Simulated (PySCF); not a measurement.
PySCF input (BP86/def2-TZVPD):

```python
from pyscf import gto, scf, dft

mol = gto.M(
    atom='''
    S    -0.00000000   -0.00000000   -1.55270816
    C     0.00000000    0.00000000    0.00000000
    S     0.00000000    0.00000000    1.55270816
    ''',
    basis='def2-tzvpd',
    charge=0,
    spin=0,
    verbose=4,
)

mf = dft.RKS(mol, xc='bp86').density_fit(auxbasis='def2-universal-jkfit')
mf.grids.level = 3
mf.conv_tol = 1e-9
mf.max_cycle = 100
mf.max_memory = 1500
mf.kernel()
if not mf.converged:
    mf = mf.newton()
    mf.kernel(mf.make_rdm1())
mf.analyze()
```

Output:

```
PySCF version 2.14.0

[INPUT] verbose = 4
[INPUT] num. atoms = 3
[INPUT] num. electrons = 38
[INPUT] charge = 0
[INPUT] spin (= nelec alpha-beta = 2S) = 0
[INPUT] symmetry False subgroup None
[INPUT] Mole.unit = angstrom
[INPUT] Symbol           X                Y                Z      unit          X                Y                Z       unit  Magmom
[INPUT]  1 S      0.000000000000   0.000000000000  -1.552708160000 AA    0.000000000000   0.000000000000  -2.934193173777 Bohr   0.0
[INPUT]  2 C      0.000000000000   0.000000000000   0.000000000000 AA    0.000000000000   0.000000000000   0.000000000000 Bohr   0.0
[INPUT]  3 S      0.000000000000   0.000000000000   1.552708160000 AA    0.000000000000   0.000000000000   2.934193173777 Bohr   0.0

nuclear repulsion = 109.058940924481
number of shells = 45
number of NR pGTOs = 196
number of NR cGTOs = 129
basis = def2-tzvpd
ecp = {}

******** <class 'pyscf.df.df_jk.DFRKS'> ********
method = DFRKS
initial guess = minao
damping factor = 0
level_shift factor = 0
DIIS = <class 'pyscf.scf.diis.CDIIS'>
diis_start_cycle = 1
diis_space = 8
diis_damp = 0
SCF conv_tol = 1e-09
SCF conv_tol_grad = None
SCF max_cycles = 100
direct_scf = False
XC library pyscf.dft.libxc version 7.1.2
    S. Lehtola, C. Steigemann, M. J. T. Oliveira, and M. A. L. Marques,  SoftwareX 7, 1–5 (2018)
XC functionals = bp86
    A. D. Becke,  Phys. Rev. A 38, 3098 (1988)
    J. P. Perdew,  Phys. Rev. B 33, 8822 (1986)
    J. P. Perdew,  Phys. Rev. B 34, 7406–7406 (1986)
radial grids:
    Treutler-Ahlrichs [JCP 102, 346 (1995); DOI:10.1063/1.469408] (M4) radial grids

becke partition: Becke, JCP 88, 2547 (1988); DOI:10.1063/1.454033
pruning grids: <function nwchem_prune>
grids dens level: 3
symmetrized grids: False
atomic radii adjust function: <function treutler_atomic_radii_adjust>
small_rho_cutoff = 0
Set gradient conv threshold to 3.16228e-05
Initial guess from minao.
tot grids = 51880
init E= -834.997575749704
  HOMO = -0.279848472575805  LUMO = -0.128386950752048  gap/eV = 4.12148
cycle= 1 E= -834.613786811115  delta_E= 0.384  |g|= 0.205  |ddm|= 1.74
  HOMO = -0.231493677772279  LUMO = -0.0839640439693492  gap/eV = 4.01449
cycle= 2 E= -834.601621077654  delta_E= 0.0122  |g|= 0.278  |ddm|= 0.363
  HOMO = -0.249268945203272  LUMO = -0.110904119017284  gap/eV = 3.76510
cycle= 3 E= -834.614814857961  delta_E= -0.0132  |g|= 0.184  |ddm|= 0.261
  HOMO = -0.25554330900733  LUMO = -0.10907874650033  gap/eV = 3.98550
cycle= 4 E= -834.623537124525  delta_E= -0.00872  |g|= 0.0219  |ddm|= 0.111
  HOMO = -0.253440780827917  LUMO = -0.107739348560541  gap/eV = 3.96474
cycle= 5 E= -834.623600525829  delta_E= -6.34e-05  |g|= 0.000591  |ddm|= 0.0197
  HOMO = -0.253430455829888  LUMO = -0.107729433455584  gap/eV = 3.96473
cycle= 6 E= -834.623600549613  delta_E= -2.38e-08  |g|= 0.00015  |ddm|= 0.000747
  HOMO = -0.253437776226225  LUMO = -0.107734176271411  gap/eV = 3.96480
cycle= 7 E= -834.623600556958  delta_E= -7.35e-09  |g|= 2.92e-05  |ddm|= 0.000165
  HOMO = -0.253443298207928  LUMO = -0.107739841452491  gap/eV = 3.96479
cycle= 8 E= -834.623600557155  delta_E= -1.96e-10  |g|= 4.24e-06  |ddm|= 4.52e-05
  HOMO = -0.253442901704052  LUMO = -0.107738825756774  gap/eV = 3.96481
Extra cycle  E= -834.623600557115  delta_E= 4.01e-11  |g|= 1.3e-05  |ddm|= 1.03e-05
converged SCF energy = -834.623600557115
**** SCF Summaries ****
Total Energy =                        -834.623600557114742
Nuclear Repulsion Energy =             109.058940924481277
One-electron Energy =                -1367.660444642982384
Two-electron Energy =                  423.977903161386394
Two-electron Coulomb Energy =          480.823949730305856
DFT Exchange-Correlation Energy =      -56.846046568919476
HOMO-LUMO gap [eV] =                     3.964809855288772
**** MO energy ****
MO #1   energy= -88.1319533903105  occ= 2
MO #2   energy= -88.1319411595472  occ= 2
MO #3   energy= -10.0124277667468  occ= 2
MO #4   energy= -7.71313457848913  occ= 2
MO #5   energy= -7.71311250032871  occ= 2
MO #6   energy= -5.73270061414199  occ= 2
MO #7   energy= -5.73269042247865  occ= 2
MO #8   energy= -5.72863172813016  occ= 2
MO #9   energy= -5.72863172813013  occ= 2
MO #10  energy= -5.72862170726925  occ= 2
MO #11  energy= -5.72862170726921  occ= 2
MO #12  energy= -0.789458987846654 occ= 2
MO #13  energy= -0.708788107126459 occ= 2
MO #14  energy= -0.467187761989361 occ= 2
MO #15  energy= -0.394348759231299 occ= 2
MO #16  energy= -0.356815848239312 occ= 2
MO #17  energy= -0.356815848239292 occ= 2
MO #18  energy= -0.253442901704058 occ= 2
MO #19  energy= -0.253442901704052 occ= 2
MO #20  energy= -0.107738825756774 occ= 0
MO #21  energy= -0.107738825756759 occ= 0
MO #22  energy= -0.0065294253793625 occ= 0
MO #23  energy= 0.00411495490650993 occ= 0
MO #24  energy= 0.0137729255920144 occ= 0
MO #25  energy= 0.0364918296460866 occ= 0
MO #26  energy= 0.0364918296460925 occ= 0
MO #27  energy= 0.0530181608605195 occ= 0
MO #28  energy= 0.0530181608605223 occ= 0
MO #29  energy= 0.0581254617807394 occ= 0
MO #30  energy= 0.0666829984502456 occ= 0
MO #31  energy= 0.0902468999324332 occ= 0
MO #32  energy= 0.0902476861847026 occ= 0
MO #33  energy= 0.122674980443421  occ= 0
MO #34  energy= 0.144973709750406  occ= 0
MO #35  energy= 0.144975958652403  occ= 0
MO #36  energy= 0.163143874335021  occ= 0
MO #37  energy= 0.179253897119994  occ= 0
MO #38  energy= 0.179253897120014  occ= 0
MO #39  energy= 0.180797864121129  occ= 0
MO #40  energy= 0.180797864121154  occ= 0
MO #41  energy= 0.220638326092658  occ= 0
MO #42  energy= 0.289684982560878  occ= 0
MO #43  energy= 0.301688703583839  occ= 0
MO #44  energy= 0.301688703583857  occ= 0
MO #45  energy= 0.302075454685498  occ= 0
MO #46  energy= 0.302084686220796  occ= 0
MO #47  energy= 0.30312945156272   occ= 0
MO #48  energy= 0.303129451562746  occ= 0
MO #49  energy= 0.315153047049583  occ= 0
MO #50  energy= 0.386169251238353  occ= 0
MO #51  energy= 0.415203650859246  occ= 0
MO #52  energy= 0.415203650859264  occ= 0
MO #53  energy= 0.420414856294236  occ= 0
MO #54  energy= 0.420416900061085  occ= 0
MO #55  energy= 0.421628764212489  occ= 0
MO #56  energy= 0.443953952700499  occ= 0
MO #57  energy= 0.443956097481132  occ= 0
MO #58  energy= 0.486433430719741  occ= 0
MO #59  energy= 0.486433430719775  occ= 0
MO #60  energy= 0.537681594322926  occ= 0
MO #61  energy= 0.56673827310348   occ= 0
MO #62  energy= 0.582866246578185  occ= 0
MO #63  energy= 0.582866246578222  occ= 0
MO #64  energy= 0.713494396038889  occ= 0
MO #65  energy= 0.71349439603915   occ= 0
MO #66  energy= 0.80489745444897   occ= 0
MO #67  energy= 0.835436206407364  occ= 0
MO #68  energy= 0.835441099719549  occ= 0
MO #69  energy= 0.862899067507801  occ= 0
MO #70  energy= 1.08390189239237   occ= 0
MO #71  energy= 1.10073232178156   occ= 0
MO #72  energy= 1.15372517859297   occ= 0
MO #73  energy= 1.15372517859302   occ= 0
MO #74  energy= 1.19065206413466   occ= 0
MO #75  energy= 1.46896852131549   occ= 0
MO #76  energy= 1.4689685213155    occ= 0
MO #77  energy= 1.48123745428645   occ= 0
MO #78  energy= 1.48429491932084   occ= 0
MO #79  energy= 1.48429491932085   occ= 0
MO #80  energy= 1.49077855804357   occ= 0
MO #81  energy= 1.49077908373993   occ= 0
MO #82  energy= 1.49210408578423   occ= 0
MO #83  energy= 1.49210563408942   occ= 0
MO #84  energy= 1.51072973605671   occ= 0
MO #85  energy= 1.51073019627077   occ= 0
MO #86  energy= 1.55243165501055   occ= 0
MO #87  energy= 1.55243165501056   occ= 0
MO #88  energy= 1.56311921087358   occ= 0
MO #89  energy= 1.56311921087358   occ= 0
MO #90  energy= 1.57038208737203   occ= 0
MO #91  energy= 1.57038208737206   occ= 0
MO #92  energy= 1.63038850497673   occ= 0
MO #93  energy= 1.6639058102616    occ= 0
MO #94  energy= 1.78251703709142   occ= 0
MO #95  energy= 1.78251710089024   occ= 0
MO #96  energy= 1.84357577714752   occ= 0
MO #97  energy= 1.84357577714755   occ= 0
MO #98  energy= 1.88447268115554   occ= 0
MO #99  energy= 1.99629496466991   occ= 0
MO #100 energy= 1.99629496467      occ= 0
MO #101 energy= 2.06409829781356   occ= 0
MO #102 energy= 2.06409829781361   occ= 0
MO #103 energy= 2.26321017340423   occ= 0
MO #104 energy= 2.58078846445592   occ= 0
MO #105 energy= 2.58078846445594   occ= 0
MO #106 energy= 2.58557721192937   occ= 0
MO #107 energy= 2.65848842626749   occ= 0
MO #108 energy= 2.65848842626752   occ= 0
MO #109 energy= 2.65866228160278   occ= 0
MO #110 energy= 2.85343263103403   occ= 0
MO #111 energy= 2.9678920468589    occ= 0
MO #112 energy= 2.96789206830124   occ= 0
MO #113 energy= 3.0022912002626    occ= 0
MO #114 energy= 3.00229278272393   occ= 0
MO #115 energy= 3.11403338536143   occ= 0
MO #116 energy= 3.11403338536143   occ= 0
MO #117 energy= 3.67348550974292   occ= 0
MO #118 energy= 3.67348550974294   occ= 0
MO #119 energy= 3.7046631139402    occ= 0
MO #120 energy= 4.28329868022056   occ= 0
MO #121 energy= 8.7341867496365    occ= 0
MO #122 energy= 8.73418674963658   occ= 0
MO #123 energy= 8.87387630481964   occ= 0
MO #124 energy= 8.87387630481973   occ= 0
MO #125 energy= 9.17160241854389   occ= 0
MO #126 energy= 9.45638664193131   occ= 0
MO #127 energy= 20.1873154853946   occ= 0
MO #128 energy= 20.531674531344    occ= 0
MO #129 energy= 22.13443767825     occ= 0
 ** Mulliken pop on meta-lowdin orthogonal AOs  **
 ** Mulliken pop  **
pop of  0 S 1s            1.99999
pop of  0 S 2s            1.99960
pop of  0 S 3s            1.74628
pop of  0 S 4s            0.00697
pop of  0 S 5s            0.00164
pop of  0 S 6s            0.00090
pop of  0 S 2px           1.99983
pop of  0 S 2py           1.99983
pop of  0 S 2pz           1.99981
pop of  0 S 3px           1.50202
pop of  0 S 3py           1.50202
pop of  0 S 3pz           1.09456
pop of  0 S 4px           0.00309
pop of  0 S 4py           0.00309
pop of  0 S 4pz           0.00730
pop of  0 S 5px           0.00008
pop of  0 S 5py           0.00008
pop of  0 S 5pz           0.00310
pop of  0 S 6px           0.00008
pop of  0 S 6py           0.00008
pop of  0 S 6pz           0.00017
pop of  0 S 7px           0.00003
pop of  0 S 7py           0.00003
pop of  0 S 7pz           0.00002
pop of  0 S 3dxy          0.00000
pop of  0 S 3dyz          0.00565
pop of  0 S 3dz^2         0.01177
pop of  0 S 3dxz          0.00565
pop of  0 S 3dx2-y2       0.00000
pop of  0 S 4dxy          0.00000
pop of  0 S 4dyz          0.00041
pop of  0 S 4dz^2         0.00028
pop of  0 S 4dxz          0.00041
pop of  0 S 4dx2-y2       0.00000
pop of  0 S 5dxy          0.00000
pop of  0 S 5dyz          0.00007
pop of  0 S 5dz^2         0.00144
pop of  0 S 5dxz          0.00007
pop of  0 S 5dx2-y2       0.00000
pop of  0 S 4f-3          0.00000
pop of  0 S 4f-2          0.00000
pop of  0 S 4f-1          0.00031
pop of  0 S 4f+0          0.00065
pop of  0 S 4f+1          0.00031
pop of  0 S 4f+2          0.00000
pop of  0 S 4f+3          0.00000
pop of  1 C 1s            1.99987
pop of  1 C 2s            1.09718
pop of  1 C 3s            0.00890
pop of  1 C 4s            0.00079
pop of  1 C 5s            0.00015
pop of  1 C 6s            0.00043
pop of  1 C 2px           0.96982
pop of  1 C 2py           0.96982
pop of  1 C 2pz           1.12109
pop of  1 C 3px           0.00044
pop of  1 C 3py           0.00044
pop of  1 C 3pz           0.00604
pop of  1 C 4px           0.00071
pop of  1 C 4py           0.00071
pop of  1 C 4pz           0.00148
pop of  1 C 3dxy          0.00000
pop of  1 C 3dyz          0.00291
pop of  1 C 3dz^2         0.00891
pop of  1 C 3dxz          0.00291
pop of  1 C 3dx2-y2       0.00000
pop of  1 C 4dxy          0.00000
pop of  1 C 4dyz          0.00013
pop of  1 C 4dz^2         0.00008
pop of  1 C 4dxz          0.00013
pop of  1 C 4dx2-y2       0.00000
pop of  1 C 5dxy          0.00000
pop of  1 C 5dyz          0.00010
pop of  1 C 5dz^2         0.00002
pop of  1 C 5dxz          0.00010
pop of  1 C 5dx2-y2       0.00000
pop of  1 C 4f-3          0.00000
pop of  1 C 4f-2          0.00000
pop of  1 C 4f-1          0.00274
pop of  1 C 4f+0          0.00610
pop of  1 C 4f+1          0.00274
pop of  1 C 4f+2          0.00000
pop of  1 C 4f+3          0.00000
pop of  2 S 1s            1.99999
pop of  2 S 2s            1.99960
pop of  2 S 3s            1.74628
pop of  2 S 4s            0.00697
pop of  2 S 5s            0.00164
pop of  2 S 6s            0.00090
pop of  2 S 2px           1.99983
pop of  2 S 2py           1.99983
pop of  2 S 2pz           1.99981
pop of  2 S 3px           1.50202
pop of  2 S 3py           1.50202
pop of  2 S 3pz           1.09456
pop of  2 S 4px           0.00309
pop of  2 S 4py           0.00309
pop of  2 S 4pz           0.00730
pop of  2 S 5px           0.00008
pop of  2 S 5py           0.00008
pop of  2 S 5pz           0.00310
pop of  2 S 6px           0.00008
pop of  2 S 6py           0.00008
pop of  2 S 6pz           0.00017
pop of  2 S 7px           0.00003
pop of  2 S 7py           0.00003
pop of  2 S 7pz           0.00002
pop of  2 S 3dxy          0.00000
pop of  2 S 3dyz          0.00565
pop of  2 S 3dz^2         0.01177
pop of  2 S 3dxz          0.00565
pop of  2 S 3dx2-y2       0.00000
pop of  2 S 4dxy          0.00000
pop of  2 S 4dyz          0.00041
pop of  2 S 4dz^2         0.00028
pop of  2 S 4dxz          0.00041
pop of  2 S 4dx2-y2       0.00000
pop of  2 S 5dxy          0.00000
pop of  2 S 5dyz          0.00007
pop of  2 S 5dz^2         0.00144
pop of  2 S 5dxz          0.00007
pop of  2 S 5dx2-y2       0.00000
pop of  2 S 4f-3          0.00000
pop of  2 S 4f-2          0.00000
pop of  2 S 4f-1          0.00031
pop of  2 S 4f+0          0.00065
pop of  2 S 4f+1          0.00031
pop of  2 S 4f+2          0.00000
pop of  2 S 4f+3          0.00000
 ** Mulliken atomic charges  **
charge of    0S =      0.10237
charge of    1C =     -0.20474
charge of    2S =      0.10237
Dipole moment(X, Y, Z, Debye): -0.00000,  0.00000, -0.00000
```
